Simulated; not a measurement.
# ZnAu: computed property card

ZnAu:
```cif
data_AuZn
_chemical_formula_sum 'Au1 Zn1'
_space_group_name_H-M_alt 'P 1'
_space_group_IT_number 1
_cell_length_a 3.12860
_cell_length_b 3.12860
_cell_length_c 3.12860
_cell_angle_alpha 90.000
_cell_angle_beta 90.000
_cell_angle_gamma 90.000
loop_
_space_group_symop_operation_xyz
  'x, y, z'
loop_
_atom_site_label
_atom_site_type_symbol
_atom_site_fract_x
_atom_site_fract_y
_atom_site_fract_z
_atom_site_occupancy
Au1 Au 0.00000 0.00000 0.00000 1
Zn1 Zn 0.50000 0.50000 0.50000 1
```

Space group Pm-3m (No. 221), CsCl type; conventional cell a = b = c = 3.1286 Å, α = β = γ = 90.00°.

Method: plane-wave PAW PBEsol. Geometry: relaxed at this level of theory. Other levels are named where they apply.

**Cell and energy**

```
Quantity                                                       Value
-----------------------------------------------------  -------------
Volume per atom                                             15.31 Å³
Density                                                  14.23 g/cm³
Formation energy from the elements (no fitted shifts)  -0.22 eV/atom
```

**Electronic structure**

```
Quantity                                                                    Result
------------------------------------  --------------------------------------------
Electronic character                                             metallic (no gap)
Density of states at the Fermi level  0.24 states/eV per atom (mean over ±0.08 eV)
Gap with spin–orbit coupling                                       none (metallic)
```

**Mechanics**

```
Item                                                                          Result
--------------------------------------------  --------------------------------------
Bulk modulus (Birch–Murnaghan fit)                                         1430 kbar
Pressure derivative B′                                                           5.4
Elastic constants (relaxed ions, GPa)               C11 = 151, C12 = 139, C44 = 57.8
Mechanical stability                          stable (all eigenvalues of C positive)
Hill bulk and shear moduli                                          143 and 25.3 GPa
Young's modulus                                                             71.6 GPa
Poisson's ratio                                                                 0.42
Debye temperature from the elastic constants                                   181 K
```

**Phonons**

```
Property                                        Value
-----------------------------  ----------------------
Highest zone-centre frequency                4.33 THz
Zone-centre stability          no imaginary mode at Γ
```

Measured values beside these (the calculation is for a static lattice, so differences also hold thermal and zero-point effects unless the basis says static lattice):

| quantity | measured | PBEsol | basis and source |
|---|---|---|---|
| B₀ (GPa) | 131 | 143 | temperature not stated; as given in Niraj K. Nepal, Santosh Adhikari, Bimal Neupane et al., Physical review. B. (2020), arXiv:2007.11150 |
| ΔH_f (eV/atom) | -0.23 | -0.22 | temperature not stated; as given in Niraj K. Nepal, Santosh Adhikari, Bimal Neupane et al., Physical review. B. (2020), arXiv:2007.11150 |

The cell was relaxed with PBEsol under the symmetry of its start. As this level gives no gap, shear constants depend on the k-mesh and smearing (Fermi–Dirac, 0.1 eV here). As this level gives no gap, phonon frequencies hold no LO–TO term and depend on the k-mesh and smearing (Fermi–Dirac, 0.1 eV here). The references are the lowest solids computed at this level, not always the standard phases. Spin–orbit coupling is left out wherever it is not named.

Potentials: the later of the program's two PAW sets.
